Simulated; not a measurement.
**BHO+ (doublet): one geometry, many settings**

Aim: run BHO+ (doublet) at one geometry under a spread of methods and options, and see what each costs and gives.

Computed with an electronic-structure code, Gaussian basis. Level: the settings change from run to run.

9 further runs of the same task are left out: 2 that didn't finish, 7 set aside as unsound or not needed.

## (1) The geometry

The geometry is a PBE0/def2-TZVP stationary point (not a proven minimum) of the parent state, kept for this charge and spin.

3 atoms, charge 1, spin multiplicity 2.

Atoms are counted from 1 here; the program's logs count them from 0.

Bond lengths: B1–O2 1.198 Å, B1–H3 1.173 Å. Angles: O2–B1–H3 180.0°.

## (2) CCSD(T) on UHF/def2-SVP

File in.yaml:

```yaml
crystal:
  periodic: [false, false, false]
  atoms:
    - {symbol: B, position_ang: [0.000000, 0.000000, 0.008418]}
    - {symbol: O, position_ang: [0.000000, 0.000000, -1.189543]}
    - {symbol: H, position_ang: [0.000000, 0.000000, 1.181125]}
basis:
  gaussian: {orbitals: def2-SVP, point_charges: [{charge: -1.00, position_ang: [2.792, -0.881, -0.438]}]}
total_charge: 1
magnetization: {spin_polarized: true, initial_magnetization: 1}
correlation: {method: ccsd_t, electrons: outside_noble_gas}
```

Command:

```sh
> dft run in.yaml --threads 1 --pin off --events-out ev --progress --plain --max-ram 2393MiB
```

What it wrote, cut to the lines that bear on the results:

```text
Functional definition: HF
  name "HF"
  cite "Fock, Z. Phys. 61, 126 (1930) doi:10.1007/BF01340294"
  parent pbe
[...]
323 factors; integrals over basis functions are off by at most 1.1e-3 eV
[...]
mean field -2716.96867994 eV, -99.8467573604 hartree, gradient 8.0e-6 eV, S^2 0.755193; 8 other end points of the search recorded, 0 dependent functions left out
determinant -2716.96867994 eV, -99.8467573604 hartree, with singles and doubles -2722.74851890 eV, -100.0591625244 hartree
determinant -2716.76391445 eV, -99.8392323673 hartree, with singles and doubles -2722.54300718 eV, -100.0516101078 hartree
determinant -2714.93134691 eV, -99.7718867524 hartree, with singles and doubles -2720.98330494 eV, -99.9942921078 hartree
determinant -2716.96867994 eV, -99.8467573604 hartree, with singles and doubles -2722.74960862 eV, -100.0592025709 hartree
determinant -2716.76391445 eV, -99.8392323673 hartree, with singles and doubles -2722.54386103 eV, -100.0516414863 hartree
2 core orbitals not correlated: weight in the atoms' cores, before any rotation towards them, 1.000 or more for the frozen orbitals, at most 0.000 for the correlated occupied ones
reference -2716.96867994 eV, -99.8467573604 hartree; 5, 4 occupied and 26, 27 virtual orbitals, 323 factors
second order -5.17115261 eV of doubles, -0.00000000 eV of singles
cycle   1  -5.78092595 eV  change    2.7e-6 eV  update   1.8e-6
perturbative correction -0.11976640 eV, -0.0044013340 hartree
Total energy: -2722.86937230 eV, -100.0636038048 hartree
```

Wall time 1.6 s (1 thread of Arm Neoverse V2, shared host).

From the report: ⟨S²⟩ of the determinant 0.755 (pure doublet: 0.75); correlation -5.9007 eV; T1 0.017; largest double amplitude 0.05.

## (3) CCSD on UHF/6-31G

File in.yaml:

```yaml
crystal:
  periodic: [false, false, false]
  atoms:
    - {symbol: B, position_ang: [0.000000, 0.000000, 0.008418]}
    - {symbol: O, position_ang: [0.000000, 0.000000, -1.189543]}
    - {symbol: H, position_ang: [0.000000, 0.000000, 1.181125]}
basis:
  gaussian: {orbitals: 6-31G}
total_charge: 1
magnetization: {spin_polarized: true, initial_magnetization: 1}
correlation: {method: ccsd, electrons: outside_noble_gas}
```

Launched as before.

What it wrote, cut to the lines that bear on the results:

```text
Functional definition: HF
  name "HF"
  cite "Fock, Z. Phys. 61, 126 (1930) doi:10.1007/BF01340294"
  parent pbe
[...]
233 factors; integrals over basis functions are off by at most 1.9e-4 eV
[...]
mean field -2712.56409997 eV, -99.6848920320 hartree, gradient 5.1e-6 eV, S^2 0.754878; 8 other end points of the search recorded, 0 dependent functions left out
determinant -2712.56409997 eV, -99.6848920320 hartree, with singles and doubles -2716.27554049 eV, -99.8212849554 hartree
determinant -2710.98846102 eV, -99.6269883684 hartree, with singles and doubles -2715.01214439 eV, -99.7748560051 hartree
2 core orbitals not correlated: weight in the atoms' cores, before any rotation towards them, 1.000 or more for the frozen orbitals, at most 0.000 for the correlated occupied ones
reference -2712.56409997 eV, -99.6848920320 hartree; 5, 4 occupied and 13, 14 virtual orbitals, 233 factors
second order -3.30996835 eV of doubles, -0.00000000 eV of singles
cycle   1  -3.71205043 eV  change   -6.1e-4 eV  update   8.0e-4
[...]
cycle   7  -3.71283361 eV  change    1.9e-6 eV  update   2.3e-6
Total energy: -2716.27693359 eV, -99.8213361506 hartree
```

Wall time 0.51 s (1 thread of Arm Neoverse V2, shared host).

From the report: ⟨S²⟩ of the determinant 0.755 (pure doublet: 0.75); correlation -3.7128 eV; T1 0.019; largest double amplitude 0.06.

## (4) CCSD(T) on UHF/6-31G

Edit in.yaml of step 3 so:

```diff
@@ -10,2 +10,3 @@
 magnetization: {spin_polarized: true, initial_magnetization: 1}
-correlation: {method: ccsd, electrons: outside_noble_gas}
+correlation: {method: ccsd_t, electrons: all}
+output: {forces: true}
```

The command is unchanged.

What it wrote, cut to the lines that bear on the results:

```text
Functional definition: HF
  name "HF"
  cite "Fock, Z. Phys. 61, 126 (1930) doi:10.1007/BF01340294"
  parent pbe
[...]
233 factors; integrals over basis functions are off by at most 1.9e-4 eV
[...]
mean field -2712.56409997 eV, -99.6848920320 hartree, gradient 5.1e-6 eV, S^2 0.754878; 8 other end points of the search recorded, 0 dependent functions left out
determinant -2712.56409997 eV, -99.6848920320 hartree, with singles and doubles -2716.33185212 eV, -99.8233543697 hartree
determinant -2710.98846102 eV, -99.6269883684 hartree, with singles and doubles -2715.07001606 eV, -99.7769827498 hartree
reference -2712.56409997 eV, -99.6848920320 hartree; 7, 6 occupied and 13, 14 virtual orbitals, 233 factors
second order -3.37016686 eV of doubles, -0.00000000 eV of singles
cycle   1  -3.76835614 eV  change   -6.0e-4 eV  update   8.0e-4
[...]
cycle   9  -3.76913948 eV  change    1.8e-7 eV  update   2.5e-7
perturbative correction -0.08623747 eV, -0.0031691685 hartree
[...]
Total energy: -2716.41947692 eV, -99.8265745214 hartree
Atom 0 at     0.000000     0.000000     0.008418 Å, force     0.000000     0.000000    10.835242 eV/Å
Atom 1 at     0.000000     0.000000    -1.189543 Å, force    -0.000000     0.000000   -10.905662 eV/Å
Atom 2 at     0.000000     0.000000     1.181125 Å, force     0.000000     0.000000     0.070421 eV/Å
Dipole moment:     0.000000     0.000000     0.642013 e Å
```

It took 0.81 s on 1 thread of Arm Neoverse V2, shared host.

From the report: ⟨S²⟩ of the determinant 0.755 (pure doublet: 0.75); correlation -3.8554 eV; T1 0.016; largest double amplitude 0.06.

## (5) CCSDT/def2-SVP

File in.yaml:

```yaml
crystal:
  periodic: [false, false, false]
  atoms:
    - {symbol: B, position_ang: [0.000000, 0.000000, 0.008418]}
    - {symbol: O, position_ang: [0.000000, 0.000000, -1.189543]}
    - {symbol: H, position_ang: [0.000000, 0.000000, 1.181125]}
basis:
  gaussian: {orbitals: def2-SVP}
total_charge: 1
magnetization: {spin_polarized: false, initial_magnetization: 1}
hamiltonian: {xc: {name: PBE0}}
correlation: {method: ccsdt, electrons: all}
scf: {omitted_lower_state_checks: [cluster_reference]}
```

Same command.

What it wrote, cut to the lines that bear on the results:

```text
Functional definition: PBE0
  name "PBE0"
  cite "Adamo & Barone, J. Chem. Phys. 110, 6158 (1999) doi:10.1063/1.478522"
  cite "Perdew, Burke & Ernzerhof, Phys. Rev. Lett. 77, 3865 (1996) doi:10.1103/PhysRevLett.77.3865"
  parent pbe
[...]
544 factors; integrals over basis functions are off by at most 2.5e-7 eV
[...]
mean field -2721.46916989 eV, -100.0121473153 hartree, gradient 2.9e-6 eV, S^2 0.750000; 4 other end points of the search recorded, 0 dependent functions left out
reference -2711.62342215 eV, -99.6503227595 hartree; 7, 6 occupied and 26, 27 virtual orbitals, 544 factors
second order -5.54264826 eV of doubles, -0.21564790 eV of singles
cycle   1  -5.96885310 eV  change   -2.1e-1 eV  update   6.7e-2
[...]
cycle  16  -6.31963798 eV  change    3.1e-7 eV  update   6.4e-7
Total energy: -2717.94306013 eV, -99.8825651717 hartree
Checks for a lower state left out: cluster_reference
```

Wall time 7 s (1 thread of Arm Neoverse V2, shared host).

From the report: correlation -6.3196 eV; T1 0.010; largest double amplitude 0.06. The orbitals are Kohn-Sham ones, so correlation energy and T1 don't compare with those on Hartree-Fock orbitals.

## (6) The runs in one table

Where basis and cores are those of an earlier FCI/6-31G run (-2716.3806 eV), and the state is the same kind, the miss against it is given.

| level | correlated | functions | energy (eV) | from FCI (meV) | time |
| --- | --- | --- | --- | --- | --- |
| CCSD(T) on UHF/def2-SVP (beside a point charge) | outside noble gas | 33 | -2722.8694 |  | 1.6 s |
| CCSD on UHF/6-31G | outside noble gas | 20 | -2716.2769 | 103.6 | 0.51 s |
| CCSD(T) on UHF/6-31G | all | 20 | -2716.4195 |  | 0.81 s |
| CCSDT/def2-SVP (on PBE0 orbitals) | all | 33 | -2717.9431 |  | 7 s |

## (7) Outcome

| quantity | value |
| --- | --- |
| runs | 4 |
| quickest | CCSD on UHF/6-31G, 0.51 s |
| slowest | CCSDT/def2-SVP (on PBE0 orbitals), 7 s |

Total energies in different bases, with other cores or another treatment of relativity can't be set against each other. CCSDT/def2-SVP (on PBE0 orbitals) took 14 times as long as CCSD on UHF/6-31G; the jobs differ in more than the method.
